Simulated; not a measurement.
# SiH2O (triplet): wave-function methods side by side at distance O1–H3 along a hydrogen transfer = 1.339 Å, cc-pVDZ

How much of the correlation energy of SiH2O (triplet) does each wave-function method recover here?

Computed with an electronic-structure code, Gaussian basis. Level: cc-pVDZ, core rule «outside noble gas», up to 6 orbitals frozen.

To be run: UHF; CCSD(T) on ROHF; CCSD(T) on UHF; BCCD(T) on ROHF; CISD; CCSDT(Q) on ROHF; CCSDT(Q) on UHF; CASSCF and MRCISD+Q, 4 electrons in 4 orbitals; CASSCF and NEVPT2, 4 electrons in 4 orbitals.

16 further runs of the same task are left out: 8 for a known fault of the program, 8 that didn't finish.

**1. What is computed**

The geometry derives from fragments relaxed apart (PBE0/def2-TZVP) and kept rigid, so it is no stationary point. A hydrogen atom is moved between rigid fragments.

4 atoms, charge 0, spin multiplicity 3.

Atoms are counted from 1 here; the program's logs count them from 0.

Bond lengths: O1–H2 0.960 Å.

In the tables R marks a restricted open-shell determinant and U an unrestricted one; 'pair' is the active space of 4 electrons in 4 orbitals; energies count from the table's Hartree-Fock row.

**2. UHF**

Input file in.yaml:

```yaml
crystal:
  periodic: [false, false, false]
  atoms:
    - {symbol: O, position_ang: [-1.038423, -0.231644, 0.000000]}
    - {symbol: H, position_ang: [-1.287732, 0.694932, 0.000000]}
    - {symbol: H, position_ang: [0.300577, -0.231644, 0.000000]}
    - {symbol: Si, position_ang: [2.025577, -0.231644, 0.000000]}
basis:
  gaussian: {orbitals: cc-pVDZ}
magnetization: {spin_polarized: true, initial_magnetization: 2}
hamiltonian: {xc: hf}
output: {orbitals: {seedname: orbitals}}
```

Launch:

```bash
$ dft run in.yaml --threads 1 --pin off --events-out ev --progress --plain --max-ram 2393MiB
```

Log:

```text
Functional definition: HF
  name "HF"
  cite "Fock, Z. Phys. 61, 126 (1930) doi:10.1007/BF01340294"
  parent pbe
  exchange = exact_x
  correlation = 0
402 factors; integrals over basis functions are off by at most 1.5e-3 eV
mean field evaluation 1: about -9923.0305 eV, gradient 2.6e1 eV
mean field evaluation 2: about -9923.0523 eV, gradient 2.6e1 eV
mean field evaluation 4: about -9926.5491 eV, gradient 2.8e0 eV
mean field evaluation 8: about -9926.7925 eV, gradient 5.2e-1 eV
mean field evaluation 16: about -9926.8092 eV, gradient 2.5e-5 eV
mean field evaluation 32: about -9926.7807 eV, gradient 1.0e0 eV
mean field evaluation 64: about -9926.7511 eV, gradient 4.4e-1 eV
mean field evaluation 96: about -9924.5624 eV, gradient 5.1e0 eV
mean field evaluation 128: about -9926.7900 eV, gradient 5.2e-2 eV
mean field evaluation 160: about -9924.5885 eV, gradient 8.2e-1 eV
mean field evaluation 192: about -9923.3229 eV, gradient 8.4e-1 eV
mean field evaluation 224: about -9926.8092 eV, gradient 1.5e-2 eV
mean field evaluation 256: about -9924.3111 eV, gradient 4.0e0 eV
mean field -9926.80921937 eV, -364.8035101790 hartree, gradient 2.0e-6 eV, S^2 2.075682; 7 other end points of the search recorded, 0 dependent functions left out
reference -9926.80921937 eV, -364.8035101790 hartree; 13, 11 occupied and 29, 31 virtual orbitals, 402 factors
Total energy: -9926.80921937 eV, -364.8035101790 hartree
```

Run time: 1.1 s. Hardware: 1 thread of Arm Neoverse V1, shared host.

From the report: ⟨S²⟩ of the determinant 2.076 (pure triplet: 2.00).

**3. CCSD(T) on ROHF**

Changes to in.yaml since step 2:

```diff
@@ -9,4 +9,4 @@
   gaussian: {orbitals: cc-pVDZ}
-magnetization: {spin_polarized: true, initial_magnetization: 2}
-hamiltonian: {xc: hf}
-output: {orbitals: {seedname: orbitals}}
+magnetization: {spin_polarized: false, initial_magnetization: 2}
+correlation: {method: ccsd_t, electrons: outside_noble_gas}
+output: {forces: true}
```

The command is unchanged.

Log, shortened:

```text
Functional definition: HF
  name "HF"
  cite "Fock, Z. Phys. 61, 126 (1930) doi:10.1007/BF01340294"
  parent pbe
[...]
402 factors; integrals over basis functions are off by at most 1.5e-3 eV
[...]
mean field -9926.34834114 eV, -364.7865732163 hartree, gradient 3.0e-6 eV, S^2 2.000000; 21 other end points of the search recorded, 0 dependent functions left out
[...]
determinant -9926.34834114 eV, -364.7865732163 hartree, with singles and doubles -9934.56374614 eV, -365.0884837813 hartree
determinant -9926.31822273 eV, -364.7854663852 hartree, with singles and doubles -9934.52579289 eV, -365.0870890254 hartree
determinant -9925.73878870 eV, -364.7641725774 hartree, with singles and doubles -9934.09089990 eV, -365.0711070025 hartree
determinant -9925.06396931 eV, -364.7393734222 hartree, with singles and doubles -9932.40783047 eV, -365.0092553419 hartree
[...]
reference -9926.34834114 eV, -364.7865732163 hartree; 7, 5 occupied and 29, 31 virtual orbitals, 402 factors
second order -7.34389309 eV of doubles, -0.19129480 eV of singles
cycle   1  -8.21573323 eV  change   -4.2e-6 eV  update   5.3e-6
[...]
cycle  13  -8.21573613 eV  change   -1.6e-9 eV  update   1.5e-8
perturbative correction -0.20387673 eV, -0.0074923317 hartree
[...]
the multipliers restart with 30 DIIS vectors
Total energy: -9934.76795400 eV, -365.0959882820 hartree
Atom 0 at    -1.038423    -0.231644     0.000000 Å, force     2.602224    -1.226725    -0.000000 eV/Å
Atom 1 at    -1.287732     0.694932     0.000000 Å, force     0.276822     0.903775    -0.000000 eV/Å
Atom 2 at     0.300577    -0.231644     0.000000 Å, force    -3.462007     0.294321     0.000000 eV/Å
Atom 3 at     2.025577    -0.231644     0.000000 Å, force     0.582961     0.028629    -0.000000 eV/Å
Dipole moment:     0.388632     0.286640     0.000000 e Å
```

It took 23 s on 1 thread of Arm Neoverse V1, shared host.

From the report: correlation -8.4196 eV; T1 0.027; largest double amplitude 0.08.

**4. CCSD(T) on UHF**

Changes to in.yaml since step 3:

```diff
@@ -9,3 +9,3 @@
   gaussian: {orbitals: cc-pVDZ}
-magnetization: {spin_polarized: false, initial_magnetization: 2}
+magnetization: {spin_polarized: true, initial_magnetization: 2}
 correlation: {method: ccsd_t, electrons: outside_noble_gas}
```

The command is unchanged.

Log, shortened:

```text
Functional definition: HF
  name "HF"
  cite "Fock, Z. Phys. 61, 126 (1930) doi:10.1007/BF01340294"
  parent pbe
[...]
402 factors; integrals over basis functions are off by at most 1.5e-3 eV
[...]
mean field -9926.80921937 eV, -364.8035101790 hartree, gradient 2.4e-6 eV, S^2 2.075682; 31 other end points of the search recorded, 0 dependent functions left out
determinant -9926.80921937 eV, -364.8035101790 hartree, with singles and doubles -9934.57715238 eV, -365.0889764516 hartree
determinant -9926.78096160 eV, -364.8024717250 hartree, with singles and doubles -9934.54011990 eV, -365.0876155330 hartree
determinant -9926.31476453 eV, -364.7853392988 hartree, with singles and doubles -9934.00532612 eV, -365.0679622243 hartree
determinant -9925.98918757 eV, -364.7733745662 hartree, with singles and doubles -9934.22595813 eV, -365.0760703011 hartree
[...]
reference -9926.80921937 eV, -364.8035101790 hartree; 7, 5 occupied and 29, 31 virtual orbitals, 402 factors
second order -6.78586358 eV of doubles, -0.00000000 eV of singles
cycle   1  -7.77315973 eV  change   -5.7e-6 eV  update   3.7e-6
[...]
cycle  13  -7.77315743 eV  change   -5.7e-9 eV  update   1.3e-8
perturbative correction -0.18018937 eV, -0.0066218374 hartree
[...]
the multipliers restart with 30 DIIS vectors
Total energy: -9934.76256618 eV, -365.0957902831 hartree
Atom 0 at    -1.038423    -0.231644     0.000000 Å, force     2.602626    -1.223613     0.000000 eV/Å
Atom 1 at    -1.287732     0.694932     0.000000 Å, force     0.279058     0.900148    -0.000000 eV/Å
Atom 2 at     0.300577    -0.231644     0.000000 Å, force    -3.450800     0.294559    -0.000000 eV/Å
Atom 3 at     2.025577    -0.231644     0.000000 Å, force     0.569115     0.028906     0.000000 eV/Å
Dipole moment:     0.389942     0.286714    -0.000000 e Å
```

It took 30 s on 1 thread of Arm Neoverse V1, shared host.

From the report: ⟨S²⟩ of the determinant 2.076 (pure triplet: 2.00); correlation -7.9533 eV; T1 0.032; largest double amplitude 0.05.

**5. BCCD(T) on ROHF**

Changes to in.yaml since step 4:

```diff
@@ -9,4 +9,3 @@
   gaussian: {orbitals: cc-pVDZ}
-magnetization: {spin_polarized: true, initial_magnetization: 2}
-correlation: {method: ccsd_t, electrons: outside_noble_gas}
-output: {forces: true}
+magnetization: {spin_polarized: false, initial_magnetization: 2}
+correlation: {method: bccd_t, electrons: outside_noble_gas}
```

The command is unchanged.

Log, shortened:

```text
Functional definition: HF
  name "HF"
  cite "Fock, Z. Phys. 61, 126 (1930) doi:10.1007/BF01340294"
  parent pbe
[...]
402 factors; integrals over basis functions are off by at most 1.5e-3 eV
[...]
mean field -9926.34834114 eV, -364.7865732163 hartree, gradient 3.0e-6 eV, S^2 2.000000; 21 other end points of the search recorded, 0 dependent functions left out
[...]
determinant -9926.34834114 eV, -364.7865732163 hartree, with singles and doubles -9934.56374614 eV, -365.0884837813 hartree
determinant -9926.31822273 eV, -364.7854663852 hartree, with singles and doubles -9934.52579289 eV, -365.0870890254 hartree
determinant -9925.73878870 eV, -364.7641725774 hartree, with singles and doubles -9934.09089990 eV, -365.0711070025 hartree
determinant -9925.06396931 eV, -364.7393734222 hartree, with singles and doubles -9932.40783047 eV, -365.0092553419 hartree
[...]
determinant -9926.34834114 eV, -364.7865732163 hartree, with singles and doubles -9934.56407018 eV, -365.0884956896 hartree
determinant -9926.31822273 eV, -364.7854663852 hartree, with singles and doubles -9934.52572439 eV, -365.0870865078 hartree
determinant -9925.73878870 eV, -364.7641725774 hartree, with singles and doubles -9934.09066621 eV, -365.0710984148 hartree
6 core orbitals not correlated: weight in the atoms' cores, before any rotation towards them, 1.000 or more for the frozen orbitals, at most 0.000 for the correlated occupied ones
reference -9926.34834114 eV, -364.7865732163 hartree; 7, 5 occupied and 29, 31 virtual orbitals, 402 factors
second order -7.34389309 eV of doubles, -0.19129480 eV of singles
cycle   1  -8.21499353 eV  change    7.4e-4 eV  update   8.2e-3
[...]
cycle  10  -8.21172956 eV  change   -7.4e-6 eV  update   1.0e-5
perturbative correction -0.20640746 eV, -0.0075853344 hartree
Total energy: -9934.76647816 eV, -365.0959340458 hartree
```

It took 9 s on 1 thread of Arm Neoverse V1, shared host.

From the report: correlation -8.4181 eV; largest double amplitude 0.07.

**6. CISD**

Changes to in.yaml since step 5:

```diff
@@ -10,2 +10,2 @@
 magnetization: {spin_polarized: false, initial_magnetization: 2}
-correlation: {method: bccd_t, electrons: outside_noble_gas}
+correlation: {active_space: {ras: {orbitals: [5, 2, 29], electrons: 12, max_holes: 2, max_particles: 2}, fixed_orbitals: true}}
```

Same command.

Log, shortened:

```text
Functional definition: HF
  name "HF"
  cite "Fock, Z. Phys. 61, 126 (1930) doi:10.1007/BF01340294"
  parent pbe
[...]
402 factors; integrals over basis functions are off by at most 1.5e-3 eV
[...]
mean field -9926.34834114 eV, -364.7865732163 hartree, gradient 3.0e-6 eV, S^2 2.000000; 19 other end points of the search recorded, 0 dependent functions left out
reference -9926.34834114 eV, -364.7865732163 hartree; 13, 11 occupied and 29, 31 virtual orbitals, 402 factors
state -9933.86532053 eV, -365.0628171139 hartree
Total energy: -9933.86532053 eV, -365.0628171139 hartree
```

It took 3.3 s on 1 thread of Arm Neoverse V1, shared host.

From the report: 97,284 determinants.

**7. CCSDT(Q) on ROHF**

Changes to in.yaml since step 6:

```diff
@@ -10,2 +10,2 @@
 magnetization: {spin_polarized: false, initial_magnetization: 2}
-correlation: {active_space: {ras: {orbitals: [5, 2, 29], electrons: 12, max_holes: 2, max_particles: 2}, fixed_orbitals: true}}
+correlation: {method: ccsdt_q, electrons: outside_noble_gas}
```

The command is unchanged.

Log, shortened:

```text
Functional definition: HF
  name "HF"
  cite "Fock, Z. Phys. 61, 126 (1930) doi:10.1007/BF01340294"
  parent pbe
[...]
741 factors; integrals over basis functions are off by at most 2.1e-7 eV
[...]
mean field -9926.34838518 eV, -364.7865748346 hartree, gradient 3.0e-6 eV, S^2 2.000000; 21 other end points of the search recorded, 0 dependent functions left out
[...]
determinant -9926.34838518 eV, -364.7865748346 hartree, with singles and doubles -9934.56379929 eV, -365.0884857349 hartree
determinant -9926.31826675 eV, -364.7854680029 hartree, with singles and doubles -9934.52584607 eV, -365.0870909797 hartree
determinant -9925.73883861 eV, -364.7641744115 hartree, with singles and doubles -9934.09095778 eV, -365.0711091298 hartree
determinant -9925.06400642 eV, -364.7393747861 hartree, with singles and doubles -9932.40788218 eV, -365.0092572424 hartree
[...]
determinant -9926.34838518 eV, -364.7865748346 hartree, with singles and doubles -9934.56412297 eV, -365.0884976296 hartree
determinant -9926.31826675 eV, -364.7854680029 hartree, with singles and doubles -9934.52577765 eV, -365.0870884653 hartree
determinant -9925.73883861 eV, -364.7641744115 hartree, with singles and doubles -9934.09072381 eV, -365.0711005315 hartree
6 core orbitals not correlated: weight in the atoms' cores, before any rotation towards them, 1.000 or more for the frozen orbitals, at most 0.000 for the correlated occupied ones
reference -9926.34838518 eV, -364.7865748346 hartree; 7, 5 occupied and 29, 31 virtual orbitals, 741 factors
second order -7.34392568 eV of doubles, -0.19129695 eV of singles
cycle   1  -7.83672943 eV  change   -2.9e-1 eV  update   9.1e-2
[...]
cycle  24  -8.44590294 eV  change   -1.3e-7 eV  update   1.2e-6
perturbative correction -0.02504331 eV, -0.0009203248 hartree
Total energy: -9934.81933143 eV, -365.0978763677 hartree
```

It took 39 s on 1 thread of Arm Neoverse V1, shared host; peak memory 0.45 GiB.

From the report: correlation -8.4709 eV; T1 0.028; largest double amplitude 0.09.

**8. CCSDT(Q) on UHF**

Changes to in.yaml since step 7:

```diff
@@ -9,3 +9,3 @@
   gaussian: {orbitals: cc-pVDZ}
-magnetization: {spin_polarized: false, initial_magnetization: 2}
+magnetization: {spin_polarized: true, initial_magnetization: 2}
 correlation: {method: ccsdt_q, electrons: outside_noble_gas}
```

The command is unchanged.

Log, shortened:

```text
Functional definition: HF
  name "HF"
  cite "Fock, Z. Phys. 61, 126 (1930) doi:10.1007/BF01340294"
  parent pbe
[...]
741 factors; integrals over basis functions are off by at most 2.1e-7 eV
[...]
mean field -9926.80926446 eV, -364.8035118360 hartree, gradient 2.4e-6 eV, S^2 2.075682; 30 other end points of the search recorded, 0 dependent functions left out
determinant -9926.80926446 eV, -364.8035118360 hartree, with singles and doubles -9934.57720617 eV, -365.0889784285 hartree
determinant -9926.78100664 eV, -364.8024733803 hartree, with singles and doubles -9934.54017304 eV, -365.0876174860 hartree
determinant -9926.31482175 eV, -364.7853414014 hartree, with singles and doubles -9934.00538222 eV, -365.0679642857 hartree
determinant -9925.98923536 eV, -364.7733763223 hartree, with singles and doubles -9934.22601426 eV, -365.0760723639 hartree
[...]
determinant -9925.98923536 eV, -364.7733763223 hartree, with singles and doubles -9934.07826831 eV, -365.0706428001 hartree
determinant -9925.95666586 eV, -364.7721794153 hartree, with singles and doubles -9934.08664526 eV, -365.0709506474 hartree
determinant -9925.84685421 eV, -364.7681439116 hartree, with singles and doubles -9934.08579183 eV, -365.0709192846 hartree
6 core orbitals not correlated: weight in the atoms' cores, before any rotation towards them, 1.000 or more for the frozen orbitals, at most 0.000 for the correlated occupied ones
reference -9926.80926446 eV, -364.8035118360 hartree; 7, 5 occupied and 29, 31 virtual orbitals, 741 factors
second order -6.78589670 eV of doubles, -0.00000000 eV of singles
cycle   1  -7.30392998 eV  change   -5.2e-1 eV  update   9.3e-2
[...]
cycle  25  -7.98680194 eV  change    4.9e-8 eV  update   1.1e-6
perturbative correction -0.02354111 eV, -0.0008651198 hartree
Total energy: -9934.81960751 eV, -365.0978865135 hartree
```

Run time: 47 s. Hardware: 1 thread of Arm Neoverse V1, shared host; peak memory 0.36 GiB.

From the report: ⟨S²⟩ of the determinant 2.076 (pure triplet: 2.00); correlation -8.0103 eV; T1 0.035; largest double amplitude 0.05.

**9. CASSCF and MRCISD+Q, 4 electrons in 4 orbitals**

Changes to in.yaml since step 8:

```diff
@@ -9,3 +9,3 @@
   gaussian: {orbitals: cc-pVDZ}
-magnetization: {spin_polarized: true, initial_magnetization: 2}
-correlation: {method: ccsdt_q, electrons: outside_noble_gas}
+magnetization: {spin_polarized: false, initial_magnetization: 2}
+correlation: {method: fic_mrcisd_q, electrons: outside_noble_gas, active_space: {window: {electrons: 4, orbitals: 4}}}
```

Same command.

Log, shortened:

```text
Functional definition: HF
  name "HF"
  cite "Fock, Z. Phys. 61, 126 (1930) doi:10.1007/BF01340294"
  parent pbe
[...]
402 factors; integrals over basis functions are off by at most 1.5e-3 eV
[...]
mean field -9926.34834114 eV, -364.7865732163 hartree, gradient 3.0e-6 eV, S^2 2.000000; 19 other end points of the search recorded, 0 dependent functions left out
reference -9926.34834114 eV, -364.7865732163 hartree; 13, 11 occupied and 29, 31 virtual orbitals, 402 factors
state -9927.30518234 eV, -364.8217364820 hartree
contracted CI cycle   1: correlation 0.00000000 eV, 0.0000000000 hartree, residual 2.61e1 eV
contracted CI cycle   2: correlation -6.48568827 eV, -0.2383446477 hartree, residual 4.19e0 eV
contracted CI cycle   3: correlation -6.71434544 eV, -0.2467476436 hartree, residual 1.10e0 eV
contracted CI cycle   4: correlation -6.73257137 eV, -0.2474174342 hartree, residual 3.10e-1 eV
contracted CI cycle   5: correlation -6.73435920 eV, -0.2474831359 hartree, residual 1.27e-1 eV
contracted CI cycle   6: correlation -6.73465678 eV, -0.2474940719 hartree, residual 5.04e-2 eV
contracted CI cycle   7: correlation -6.73471325 eV, -0.2474961468 hartree, residual 2.32e-2 eV
contracted CI cycle   8: correlation -6.73472419 eV, -0.2474965492 hartree, residual 9.93e-3 eV
contracted CI cycle   9: correlation -6.73472601 eV, -0.2474966158 hartree, residual 4.23e-3 eV
contracted CI cycle  10: correlation -6.73472633 eV, -0.2474966275 hartree, residual 1.57e-3 eV
contracted CI cycle  11: correlation -6.73472637 eV, -0.2474966291 hartree, residual 6.28e-4 eV
state -9927.30518234 eV, -364.8217364820 hartree; corrected -9934.70861434 eV, -365.0938075896 hartree
Total energy: -9934.70861434 eV, -365.0938075896 hartree
```

Wall time 4.5 s (1 thread of Arm Neoverse V1, shared host).

From the report: 36 determinants; active occupations 1.95, 1.00, 1.00, 0.05.

**10. CASSCF and NEVPT2, 4 electrons in 4 orbitals**

Changes to in.yaml since step 9:

```diff
@@ -10,2 +10,2 @@
 magnetization: {spin_polarized: false, initial_magnetization: 2}
-correlation: {method: fic_mrcisd_q, electrons: outside_noble_gas, active_space: {window: {electrons: 4, orbitals: 4}}}
+correlation: {method: sc_nevpt2, electrons: outside_noble_gas, active_space: {window: {electrons: 4, orbitals: 4}}}
```

The command is unchanged.

Log, shortened:

```text
Functional definition: HF
  name "HF"
  cite "Fock, Z. Phys. 61, 126 (1930) doi:10.1007/BF01340294"
  parent pbe
[...]
402 factors; integrals over basis functions are off by at most 1.5e-3 eV
[...]
mean field -9926.34834114 eV, -364.7865732163 hartree, gradient 3.0e-6 eV, S^2 2.000000; 19 other end points of the search recorded, 0 dependent functions left out
reference -9926.34834114 eV, -364.7865732163 hartree; 13, 11 occupied and 29, 31 virtual orbitals, 402 factors
state -9927.30518234 eV, -364.8217364820 hartree
state -9927.30518234 eV, -364.8217364820 hartree; corrected -9933.84289860 eV, -365.0619931231 hartree
Total energy: -9933.84289860 eV, -365.0619931231 hartree
```

Run time: 4.2 s. Hardware: 1 thread of Arm Neoverse V1, shared host.

From the report: 36 determinants; active occupations 1.95, 1.00, 1.00, 0.05.

**11. Misses and costs**

The yardstick is UCCSDT(Q), where the cluster series has nearly closed. Rows without a time come out of other runs: HF, MP2 and CCSD of CCSD(T), CCSDT of CCSDT(Q), CASSCF and MRCISD of the multireference runs. The times of RCCSD(T), UCCSD(T) include forces.

Differences are taken before rounding.

```csv
method,energy from the lowest RHF (kJ/mol),from UCCSDT(Q) (kJ/mol),time
RHF,0.0,+817.4,
UHF,-44.5,+772.9,
RMP2,-727.0,+90.3,
UMP2,-699.2,+118.1,
CISD,-725.3,+92.1,3.3 s
RCCSD,-792.7,+24.7,
UCCSD,-794.5,+22.9,
RCCSD(T),-812.4,+5.0,23 s
UCCSD(T),-811.8,+5.5,30 s
BCCD(T),-812.2,+5.1,9 s
RCCSDT,-814.9,+2.4,
UCCSDT,-815.1,+2.3,
RCCSDT(Q),-817.3,0.0,39 s
UCCSDT(Q),-817.4,0,47 s
CASSCF pair,-92.3,+725.0,
NEVPT2 pair,-723.1,+94.2,4.2 s
MRCISD pair,-742.1,+75.2,
MRCISD+Q pair,-806.6,+10.7,4.5 s
```

Among the levels timed on like hardware and quicker than the yardstick, those that no quicker one beats, quickest first: CISD (3.3 s, +92.1 kJ/mol); MRCISD+Q pair (4.5 s, +10.7 kJ/mol); BCCD(T) (9 s, +5.1 kJ/mol); RCCSD(T) (23 s, +5.0 kJ/mol); RCCSDT(Q) (39 s, 0.0 kJ/mol).

**12. Outcome**

```
                         quantity                      value
   UCCSDT(Q) below the RHF energy                 -8.4713 eV
              RMP2 from UCCSDT(Q)               +90.3 kJ/mol
              UMP2 from UCCSDT(Q)              +118.1 kJ/mol
             RCCSD from UCCSDT(Q)               +24.7 kJ/mol
          RCCSD(T) from UCCSDT(Q)                +5.0 kJ/mol
          UCCSD(T) from UCCSDT(Q)                +5.5 kJ/mol
         RCCSDT(Q) from UCCSDT(Q)                 0.0 kJ/mol
       NEVPT2 pair from UCCSDT(Q)               +94.2 kJ/mol
     MRCISD+Q pair from UCCSDT(Q)               +10.7 kJ/mol
levels within 1 kcal/mol (43 meV)  RCCSDT, UCCSDT, RCCSDT(Q)
                    T1 diagnostic                      0.027
```

In words: RCCSD(T) misses by +5.0 kJ/mol, 0.6 % of the correlation energy. Of the multireference levels listed MRCISD+Q pair comes nearest in total energy (+10.7 kJ/mol), which doesn't show that its space is the better one. These misses are within one basis, not against nature; the frozen cores of restricted and unrestricted runs differ, which can shift their rows.

For cost: RCCSDT(Q) gets within 0.0 kJ/mol in 39 s, where UCCSDT(Q) took 47 s; the quickest level in the cost chart, CISD, takes 3.3 s and misses by 92.1 kJ/mol.
